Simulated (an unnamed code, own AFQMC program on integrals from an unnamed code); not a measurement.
**BNH (quartet): quantum Monte Carlo beside coupled cluster, 6-31G**

How near does AFQMC come to the top of the ladder for BNH (quartet)?

The runs use the unnamed code, Gaussian basis, and an in-house AFQMC program on its integrals; all values are calculated; 6-31G, frozen cores.

Plan: PBE (unrestricted); r2SCAN (unrestricted); PBE0 (unrestricted); B3LYP (unrestricted); wB97M-V (unrestricted); B2PLYP (unrestricted); CCSD(T) on UHF; Full CI in the symmetry of the determinant; Full CI; Full CI (sextet); CCSDT(Q) on UHF; CCSDTQ on UHF; Phaseless AFQMC, CISD trial on UHF; Phaseless AFQMC, single-determinant trial on UHF.

2 further runs of the same task are left out: 2 that didn't finish.

## Step 1: What is computed

The geometry is a PBE0/def2-TZVP stationary point (not a proven minimum) of the parent state, kept for this charge and spin.

3 atoms, charge 0, spin multiplicity 4.

Atoms are counted from 1 here; the program's logs count them from 0.

Bond lengths: B1–N2 1.306 Å, B1–H3 1.174 Å. Angles: N2–B1–H3 180.0°.

As a file:

```xyz
3

B     0.00000    0.00000    0.04392
N     0.00000    0.00000   -1.26174
H     0.00000    0.00000    1.21782
```

## Step 2: PBE (unrestricted)

File in.yaml:

```yaml
crystal:
  periodic: [false, false, false]
  atoms:
    - {symbol: B, position_ang: [0.000000, 0.000000, 0.043923]}
    - {symbol: N, position_ang: [0.000000, 0.000000, -1.261739]}
    - {symbol: H, position_ang: [0.000000, 0.000000, 1.217815]}
basis:
  gaussian: {orbitals: 6-31G}
magnetization: {spin_polarized: true, initial_magnetization: 3}
hamiltonian: {xc: {name: PBE}}
output: {orbitals: {seedname: orbitals}}
```

Run with:

```sh
$ dft run in.yaml --threads 1 --pin off --events-out ev --progress --plain --max-ram 1843MiB
```

Output:

```text
Functional definition: PBE
  name "PBE"
  cite "Perdew, Burke & Ernzerhof, Phys. Rev. Lett. 77, 3865 (1996) doi:10.1103/PhysRevLett.77.3865"
  parent pbe
  parameter kappa = 0.804
  parameter beta = 0.06672455060314922
  exchange = pbe_x(kappa = kappa, mu = beta*pi^2/3)
  correlation = pbe_c(beta = beta)
290 factors; integrals over basis functions are off by at most 2.0e-4 eV
mean field evaluation 1: about -2169.3427 eV, gradient 1.3e1 eV
mean field evaluation 2: about -2169.4437 eV, gradient 1.3e1 eV
mean field evaluation 4: about -2170.3438 eV, gradient 3.0e-1 eV
mean field evaluation 8: about -2170.3383 eV, gradient 2.2e-3 eV
mean field evaluation 16: about -2168.4885 eV, gradient 7.7e0 eV
mean field evaluation 32: about -2168.8939 eV, gradient 1.1e-5 eV
mean field evaluation 64: about -2168.8913 eV, gradient 5.2e-1 eV
mean field -2170.33829364 eV, -79.7584611830 hartree, gradient 2.6e-5 eV, S^2 3.757628; 9 other end points of the search recorded, 0 dependent functions left out
reference -2170.33831325 eV, -79.7584619036 hartree; 8, 5 occupied and 12, 15 virtual orbitals, 290 factors
Total energy: -2170.33831325 eV, -79.7584619036 hartree
```

Run time: 1.3 s. Hardware: 1 thread of Arm Neoverse V2, shared host.

From the report: ⟨S²⟩ of the determinant 3.758 (pure quartet: 3.75).

## Step 3: r2SCAN (unrestricted)

in.yaml: that of step 2 with these lines changed.

```diff
@@ -9,3 +9,2 @@
 magnetization: {spin_polarized: true, initial_magnetization: 3}
-hamiltonian: {xc: {name: PBE}}
-output: {orbitals: {seedname: orbitals}}
+hamiltonian: {xc: {name: r2SCAN}}
```

Same command.

Output, cut to the lines that bear on the results:

```text
Functional definition: r2SCAN
  name "r2SCAN"
  cite "Furness, Kaplan, Ning, Perdew & Sun, J. Phys. Chem. Lett. 11, 8208 (2020) doi:10.1021/acs.jpclett.0c02405"
  cite "Furness, Kaplan, Ning, Perdew & Sun, J. Phys. Chem. Lett. 11, 9248 (2020) doi:10.1021/acs.jpclett.0c03077"
  parent r2scan
[...]
290 factors; integrals over basis functions are off by at most 2.0e-4 eV
[...]
mean field -2172.11325739 eV, -79.8236898977 hartree, gradient 8.9e-6 eV, S^2 3.764378; 9 other end points of the search recorded, 0 dependent functions left out
reference -2172.11326302 eV, -79.8236901049 hartree; 8, 5 occupied and 12, 15 virtual orbitals, 290 factors
Total energy: -2172.11326302 eV, -79.8236901049 hartree
```

It took 2.7 s on 1 thread of Arm Neoverse V2, shared host.

From the report: ⟨S²⟩ of the determinant 3.764 (pure quartet: 3.75).

## Step 4: PBE0 (unrestricted)

in.yaml: that of step 3 with these lines changed.

```diff
@@ -9,2 +9,3 @@
 magnetization: {spin_polarized: true, initial_magnetization: 3}
-hamiltonian: {xc: {name: r2SCAN}}
+hamiltonian: {xc: {name: PBE0}}
+output: {orbitals: {seedname: orbitals}}
```

Launched as before.

Output:

```text
Functional definition: PBE0
  name "PBE0"
  cite "Adamo & Barone, J. Chem. Phys. 110, 6158 (1999) doi:10.1063/1.478522"
  cite "Perdew, Burke & Ernzerhof, Phys. Rev. Lett. 77, 3865 (1996) doi:10.1103/PhysRevLett.77.3865"
  parent pbe
  parameter a = 0.25
  parameter kappa = 0.804
  parameter beta = 0.06672455060314922
  exchange = (1 - a)*pbe_x(kappa = kappa, mu = beta*pi^2/3) + a*exact_x
  correlation = pbe_c(beta = beta)
290 factors; integrals over basis functions are off by at most 2.0e-4 eV
mean field evaluation 1: about -2170.3011 eV, gradient 9.1e0 eV
mean field evaluation 2: about -2170.5603 eV, gradient 6.2e0 eV
mean field evaluation 4: about -2170.7501 eV, gradient 2.3e-1 eV
mean field evaluation 8: about -2170.7470 eV, gradient 1.6e-3 eV
mean field evaluation 16: about -2170.1843 eV, gradient 3.9e0 eV
mean field -2170.74696951 eV, -79.7734797443 hartree, gradient 2.0e-5 eV, S^2 3.759540; 1 other end points of the search recorded, 0 dependent functions left out
reference -2170.74698427 eV, -79.7734802868 hartree; 8, 5 occupied and 12, 15 virtual orbitals, 290 factors
Total energy: -2170.74698427 eV, -79.7734802868 hartree
```

It took 0.39 s on 1 thread of Arm Neoverse V2, shared host.

From the report: ⟨S²⟩ of the determinant 3.760 (pure quartet: 3.75).

## Step 5: B3LYP (unrestricted)

in.yaml: that of step 4 with these lines changed.

```diff
@@ -9,3 +9,2 @@
 magnetization: {spin_polarized: true, initial_magnetization: 3}
-hamiltonian: {xc: {name: PBE0}}
-output: {orbitals: {seedname: orbitals}}
+hamiltonian: {xc: {name: B3LYP}}
```

Same command.

Output, cut to the lines that bear on the results:

```text
Functional definition: B3LYP
  name "B3LYP"
  cite "Stephens, Devlin, Chabalowski & Frisch, J. Phys. Chem. 98, 11623 (1994) doi:10.1021/j100096a001"
  cite "Becke, Phys. Rev. A 38, 3098 (1988) doi:10.1103/PhysRevA.38.3098"
  cite "Lee, Yang & Parr, Phys. Rev. B 37, 785 (1988) doi:10.1103/PhysRevB.37.785"
  cite "Vosko, Wilk & Nusair, Can. J. Phys. 58, 1200 (1980) doi:10.1139/p80-159"
[...]
290 factors; integrals over basis functions are off by at most 2.0e-4 eV
[...]
mean field -2173.57144816 eV, -79.8772774203 hartree, gradient 3.2e-5 eV, S^2 3.757399; 2 other end points of the search recorded, 0 dependent functions left out
reference -2173.57159549 eV, -79.8772828346 hartree; 8, 5 occupied and 12, 15 virtual orbitals, 290 factors
Total energy: -2173.57159549 eV, -79.8772828346 hartree
```

Wall time 0.42 s (1 thread of Arm Neoverse V2, shared host).

From the report: ⟨S²⟩ of the determinant 3.757 (pure quartet: 3.75).

## Step 6: wB97M-V (unrestricted)

in.yaml: that of step 5 with these lines changed.

```diff
@@ -9,2 +9,3 @@
 magnetization: {spin_polarized: true, initial_magnetization: 3}
-hamiltonian: {xc: {name: B3LYP}}
+hamiltonian: {xc: {name: wB97M-V}}
+output: {orbitals: {seedname: orbitals}}
```

Same command.

Output, cut to the lines that bear on the results:

```text
Functional definition: wB97M-V
  name "wB97M-V"
  cite "Mardirossian & Head-Gordon, J. Chem. Phys. 144, 214110 (2016) doi:10.1063/1.4952647"
  cite "Becke, J. Chem. Phys. 107, 8554 (1997) doi:10.1063/1.475007"
  cite "Vydrov & Van Voorhis, J. Chem. Phys. 133, 244103 (2010) doi:10.1063/1.3521275"
  # Of w^i u^j: cxij and so on, Table III.
[...]
  gx(w, u) = 1 - cx + cx01*u + cx10*w
  gss(w, u) = css00 + css04*u^4 + css10*w + css20*w^2 + css43*w^4*u^3
  gos(w, u) = cos00 + cos10*w + (cos20 + cos21*u)*w^2 + (cos60 + cos61*u)*w^6
[...]
      + integral(e_c_pw_mod_opposite_spin*gos(b97_w_opposite, b97_u_opposite)) + vv10(b, c)
290 factors; integrals over basis functions are off by at most 2.0e-4 eV
91 factors; integrals over basis functions are off by at most 5.9e-6 eV
[...]
mean field -2172.47942957 eV, -79.8371464773 hartree, gradient 3.2e-5 eV, S^2 3.754947; 2 other end points of the search recorded, 0 dependent functions left out
reference -2172.47944932 eV, -79.8371472031 hartree; 8, 5 occupied and 12, 15 virtual orbitals, 290 factors
Total energy: -2172.47944932 eV, -79.8371472031 hartree
```

Wall time 1.6 s (1 thread of Arm Neoverse V2, shared host).

From the report: ⟨S²⟩ of the determinant 3.755 (pure quartet: 3.75).

## Step 7: B2PLYP (unrestricted)

in.yaml: that of step 6 with these lines changed.

```diff
@@ -9,3 +9,3 @@
 magnetization: {spin_polarized: true, initial_magnetization: 3}
-hamiltonian: {xc: {name: wB97M-V}}
-output: {orbitals: {seedname: orbitals}}
+hamiltonian: {xc: {name: B2PLYP}}
+correlation: {electrons: outside_noble_gas}
```

Launched as before.

Output, cut to the lines that bear on the results:

```text
Functional definition: B2PLYP
  name "B2PLYP"
  cite "Grimme, J. Chem. Phys. 124, 034108 (2006) doi:10.1063/1.2148954"
  cite "Becke, Phys. Rev. A 38, 3098 (1988) doi:10.1103/PhysRevA.38.3098"
  cite "Lee, Yang & Parr, Phys. Rev. B 37, 785 (1988) doi:10.1103/PhysRevB.37.785"
[...]
290 factors; integrals over basis functions are off by at most 2.0e-4 eV
[...]
mean field -2169.76512899 eV, -79.7373977706 hartree, gradient 2.2e-6 eV, S^2 3.761965; 2 other end points of the search recorded, 0 dependent functions left out
2 core orbitals not correlated: weight in the atoms' cores, before any rotation towards them, 1.000 or more for the frozen orbitals, at most 0.000 for the correlated occupied ones
reference -2169.76522380 eV, -79.7374012548 hartree; 6, 3 occupied and 12, 15 virtual orbitals, 290 factors
second order -2.72917238 eV of doubles, -0.00000000 eV of singles
Total energy: -2170.50210034 eV, -79.7644809683 hartree
```

Run time: 0.48 s. Hardware: 1 thread of Arm Neoverse V2, shared host.

From the report: ⟨S²⟩ of the determinant 3.762 (pure quartet: 3.75).

## Step 8: CCSD(T) on UHF

in.yaml: that of step 7 with these lines changed.

```diff
@@ -9,3 +9,2 @@
 magnetization: {spin_polarized: true, initial_magnetization: 3}
-hamiltonian: {xc: {name: B2PLYP}}
-correlation: {electrons: outside_noble_gas}
+correlation: {method: ccsd_t, electrons: outside_noble_gas, hamiltonian_folder: ham}
```

Launched as before.

Output, cut to the lines that bear on the results:

```text
Functional definition: HF
  name "HF"
  cite "Fock, Z. Phys. 61, 126 (1930) doi:10.1007/BF01340294"
  parent pbe
[...]
290 factors; integrals over basis functions are off by at most 2.0e-4 eV
[...]
mean field -2162.16582289 eV, -79.4581284224 hartree, gradient 2.5e-6 eV, S^2 3.774168; 11 other end points of the search recorded, 0 dependent functions left out
determinant -2162.16582289 eV, -79.4581284224 hartree, with singles and doubles -2164.93164133 eV, -79.5597703756 hartree
determinant -2161.05000197 eV, -79.4171227599 hartree, with singles and doubles -2164.18995084 eV, -79.5325137526 hartree
determinant -2160.47494118 eV, -79.3959896658 hartree, with singles and doubles -2163.38443473 eV, -79.5029115818 hartree
2 core orbitals not correlated: weight in the atoms' cores, before any rotation towards them, 1.000 or more for the frozen orbitals, at most 0.000 for the correlated occupied ones
reference -2162.16582289 eV, -79.4581284224 hartree; 6, 3 occupied and 12, 15 virtual orbitals, 290 factors
second order -2.16980682 eV of doubles, -0.00000000 eV of singles
cycle   1  -2.76592366 eV  change   -1.1e-4 eV  update   5.0e-4
[...]
cycle   7  -2.76619541 eV  change    4.2e-6 eV  update   3.0e-6
perturbative correction -0.03910280 eV, -0.0014370012 hartree
Total energy: -2164.97112109 eV, -79.5612212301 hartree
```

Run time: 0.51 s. Hardware: 1 thread of Arm Neoverse V2, shared host.

From the report: ⟨S²⟩ of the determinant 3.774 (pure quartet: 3.75); correlation -2.8053 eV; T1 0.013; largest double amplitude 0.05.

This run also writes the integrals to the folder ham.

## Step 9: Full CI in the symmetry of the determinant

File in.yaml:

```yaml
crystal:
  periodic: [false, false, false]
  atoms:
    - {symbol: B, position_ang: [0.000000, 0.000000, 0.043923]}
    - {symbol: N, position_ang: [0.000000, 0.000000, -1.261739]}
    - {symbol: H, position_ang: [0.000000, 0.000000, 1.217815]}
basis:
  gaussian: {orbitals: 6-31G, occupation: {up: {"A1": 5, "B1": 2, "B2": 1}, down: {"A1": 5}}}
magnetization: {spin_polarized: false, initial_magnetization: 3}
correlation: {method: fci, electrons: outside_noble_gas}
```

Launched as before.

Output:

```text
Functional definition: HF
  name "HF"
  cite "Fock, Z. Phys. 61, 126 (1930) doi:10.1007/BF01340294"
  parent pbe
  exchange = exact_x
  correlation = 0
448 factors; integrals over basis functions are off by at most 7.3e-8 eV
mean field evaluation 1: about -2161.2512 eV, gradient 1.2e1 eV
mean field evaluation 2: about -2161.9861 eV, gradient 6.3e-1 eV
mean field evaluation 4: about -2161.9942 eV, gradient 5.4e-2 eV
mean field evaluation 8: about -2161.9942 eV, gradient 1.8e-6 eV
mean field -2161.99420753 eV, -79.4518216746 hartree, gradient 1.8e-6 eV, S^2 3.750000; 0 other end points of the search recorded, 0 dependent functions left out
mean field evaluation 16: about -2162.1659 eV, gradient 2.7e-4 eV
mean field evaluation 32: about -2161.0500 eV, gradient 8.7e-2 eV
2 core orbitals not correlated: weight in the atoms' cores, before any rotation towards them, 1.000 or more for the frozen orbitals, at most 0.000 for the correlated occupied ones
reference -2161.99420753 eV, -79.4518216746 hartree; 6, 3 occupied and 12, 15 virtual orbitals, 448 factors
state -2164.98499677 eV, -79.5617311518 hartree
Total energy: -2164.98499677 eV, -79.5617311518 hartree
```

Wall time 15 s (1 thread of Arm Neoverse V2, shared host); peak memory 0.47 GiB.

From the report: 3,786,944 determinants, symmetry B2.

## Step 10: Full CI

File in.yaml:

```yaml
hamiltonian:
  integrals:
    folder: ../ham
correlation: {method: fci}
```

Launched as before.

Output:

```text
Functional definition: HF
  name "HF"
  cite "Fock, Z. Phys. 61, 126 (1930) doi:10.1007/BF01340294"
  parent pbe
  exchange = exact_x
  correlation = 0
reference -2162.16582289 eV, -79.4581284224 hartree; 6, 3 occupied and 12, 15 virtual orbitals, 290 factors
state -2164.98646374 eV, -79.5617850619 hartree
Total energy: -2164.98646374 eV, -79.5617850619 hartree
```

Wall time 82 s (1 thread of Arm Neoverse V2, shared host); peak memory 0.52 GiB.

From the report: 3,786,944 determinants.

## Step 11: Full CI (sextet)

File in.yaml:

```yaml
crystal:
  periodic: [false, false, false]
  atoms:
    - {symbol: B, position_ang: [0.000000, 0.000000, 0.043923]}
    - {symbol: N, position_ang: [0.000000, 0.000000, -1.261739]}
    - {symbol: H, position_ang: [0.000000, 0.000000, 1.217815]}
basis:
  gaussian: {orbitals: 6-31G}
magnetization: {spin_polarized: false, initial_magnetization: 5}
correlation: {method: fci, electrons: outside_noble_gas}
```

Same command.

Output, cut to the lines that bear on the results:

```text
Functional definition: HF
  name "HF"
  cite "Fock, Z. Phys. 61, 126 (1930) doi:10.1007/BF01340294"
  parent pbe
[...]
449 factors; integrals over basis functions are off by at most 7.3e-8 eV
[...]
mean field -2155.74072792 eV, -79.2220105375 hartree, gradient 5.2e-6 eV, S^2 8.750000; 9 other end points of the search recorded, 0 dependent functions left out
2 core orbitals not correlated: weight in the atoms' cores, before any rotation towards them, 1.000 or more for the frozen orbitals, at most 0.000 for the correlated occupied ones
reference -2155.74072792 eV, -79.2220105375 hartree; 7, 2 occupied and 11, 16 virtual orbitals, 449 factors
state -2158.29909139 eV, -79.3160286608 hartree
Total energy: -2158.29909139 eV, -79.3160286608 hartree
```

It took 20 s on 1 thread of Arm Neoverse V2, shared host.

From the report: 1,213,200 determinants, symmetry A1.

## Step 12: CCSDT(Q) on UHF

in.yaml: that of step 11 with these lines changed.

```diff
@@ -8,3 +8,3 @@
   gaussian: {orbitals: 6-31G}
-magnetization: {spin_polarized: false, initial_magnetization: 5}
-correlation: {method: fci, electrons: outside_noble_gas}
+magnetization: {spin_polarized: true, initial_magnetization: 3}
+correlation: {method: ccsdt_q, electrons: outside_noble_gas}
```

The command is unchanged.

Output, cut to the lines that bear on the results:

```text
Functional definition: HF
  name "HF"
  cite "Fock, Z. Phys. 61, 126 (1930) doi:10.1007/BF01340294"
  parent pbe
[...]
448 factors; integrals over basis functions are off by at most 7.3e-8 eV
[...]
mean field -2162.16588331 eV, -79.4581306431 hartree, gradient 2.6e-6 eV, S^2 3.774168; 11 other end points of the search recorded, 0 dependent functions left out
determinant -2162.16588331 eV, -79.4581306431 hartree, with singles and doubles -2164.93170287 eV, -79.5597726371 hartree
determinant -2161.05007158 eV, -79.4171253181 hartree, with singles and doubles -2164.19001337 eV, -79.5325160508 hartree
determinant -2160.47502539 eV, -79.3959927606 hartree, with singles and doubles -2163.38451918 eV, -79.5029146853 hartree
2 core orbitals not correlated: weight in the atoms' cores, before any rotation towards them, 1.000 or more for the frozen orbitals, at most 0.000 for the correlated occupied ones
reference -2162.16588331 eV, -79.4581306431 hartree; 6, 3 occupied and 12, 15 virtual orbitals, 448 factors
second order -2.16982095 eV of doubles, -0.00000000 eV of singles
cycle   1  -2.55313726 eV  change   -3.8e-1 eV  update   5.2e-2
[...]
cycle  18  -2.81764527 eV  change    6.2e-8 eV  update   6.5e-7
perturbative correction -0.00243160 eV, -0.0000893598 hartree
Total energy: -2164.98596019 eV, -79.5617665568 hartree
```

It took 2.1 s on 1 thread of Arm Neoverse V2, shared host.

From the report: ⟨S²⟩ of the determinant 3.774 (pure quartet: 3.75); correlation -2.8201 eV; T1 0.012; largest double amplitude 0.06.

## Step 13: CCSDTQ on UHF

in.yaml: that of step 12 with these lines changed.

```diff
@@ -9,2 +9,2 @@
 magnetization: {spin_polarized: true, initial_magnetization: 3}
-correlation: {method: ccsdt_q, electrons: outside_noble_gas}
+correlation: {method: ccsdtq, electrons: outside_noble_gas}
```

The command is unchanged.

Output, cut to the lines that bear on the results:

```text
Functional definition: HF
  name "HF"
  cite "Fock, Z. Phys. 61, 126 (1930) doi:10.1007/BF01340294"
  parent pbe
[...]
448 factors; integrals over basis functions are off by at most 7.3e-8 eV
[...]
mean field -2162.16588331 eV, -79.4581306431 hartree, gradient 2.6e-6 eV, S^2 3.774168; 11 other end points of the search recorded, 0 dependent functions left out
determinant -2162.16588331 eV, -79.4581306431 hartree, with singles and doubles -2164.93170287 eV, -79.5597726371 hartree
determinant -2161.05007158 eV, -79.4171253181 hartree, with singles and doubles -2164.19001337 eV, -79.5325160508 hartree
determinant -2160.47502539 eV, -79.3959927606 hartree, with singles and doubles -2163.38451918 eV, -79.5029146853 hartree
2 core orbitals not correlated: weight in the atoms' cores, before any rotation towards them, 1.000 or more for the frozen orbitals, at most 0.000 for the correlated occupied ones
reference -2162.16588331 eV, -79.4581306431 hartree; 6, 3 occupied and 12, 15 virtual orbitals, 448 factors
second order -2.16982095 eV of doubles, -0.00000000 eV of singles
cycle   1  -2.55313726 eV  change   -3.8e-1 eV  update   5.2e-2
[...]
cycle  19  -2.82056750 eV  change   -8.6e-8 eV  update   8.7e-7
Total energy: -2164.98645081 eV, -79.5617845868 hartree
```

It took 23 s on 1 thread of Arm Neoverse V2, shared host.

From the report: ⟨S²⟩ of the determinant 3.774 (pure quartet: 3.75); correlation -2.8206 eV; T1 0.012; largest double amplitude 0.06.

(Part 1 of 2 ends here.)
